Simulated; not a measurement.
Mo (bcc (W type)): measured values beside static-lattice DFT from the program (plane waves, PAW), each functional on its own relaxed cell.

Basis and source of the measured values:
- a, V: static lattice; 0 K; static lattice: zero-point anharmonic expansion removed; as given in Daniel Mejia-Rodriguez, S. B. Trickey, Physical review. B. (2018), arXiv:1807.09216
- B₀: static lattice; 0 K; zero-point energy and finite temperature contributions removed; as given in Vázquez-Parga, Fernández-Martínez, Viñes, J. Chem. Theory Comput. (2023), doi:10.1021/acs.jctc.3c00612
- C11, C12, C44: 0 K or low temperature; 0 K; as given in X. Gong, A. Dal Corso, The Journal of Chemical Physics (2024), arXiv:2406.16634

```tsv
quantity	measured	LDA	PBE	PBE+D3(BJ)	PBEsol	r²SCAN	r²SCAN+D4
a (Å)	3.141	3.112	3.160	3.130	3.129	___	3.144
V (Å³/atom)	15.49	15.06	15.78	15.34	15.32	___	15.54
B₀ (GPa)	265	294	260	–	281	___	–
C11 (GPa)	478	511	–	–	496	___	–
C12 (GPa)	160	183	–	–	173	___	–
C44 (GPa)	112	106	–	–	107	___	–
```

Q: Complete the blanks.

A: 
- a (Å), r²SCAN: 3.151
- V (Å³/atom), r²SCAN: 15.64
- B₀ (GPa), r²SCAN: 272
- C11 (GPa), r²SCAN: 494
- C12 (GPa), r²SCAN: 162
- C44 (GPa), r²SCAN: 106

Errors where the measurement is reduced to the static lattice: a: LDA -0.9 %, PBE 0.6 %, PBE+D3(BJ) -0.3 %, PBEsol -0.4 %, r²SCAN 0.3 %, r²SCAN+D4 0.1 %; V: LDA -2.8 %, PBE 1.9 %, PBE+D3(BJ) -1.0 %, PBEsol -1.1 %, r²SCAN 0.9 %, r²SCAN+D4 0.3 %; B₀: LDA 11.1 %, PBE -1.9 %, PBEsol 6.1 %, r²SCAN 2.6 %.

Where the basis is not the static lattice, differences also hold thermal and zero-point effects, which the calculations leave out.

All cells were relaxed under the symmetry of their starts (and spin orders); stability against distortions was not tested throughout. Named crystals with no word on spin ran without spin polarisation. Spin–orbit coupling is left out wherever it is not named.

Potentials: the earlier of the program's two PAW sets. The files were generated under PBE; for other functionals the program regenerates the frozen cores, and for LDA and PBEsol the local potential too.

The program is a plane-wave DFT code.
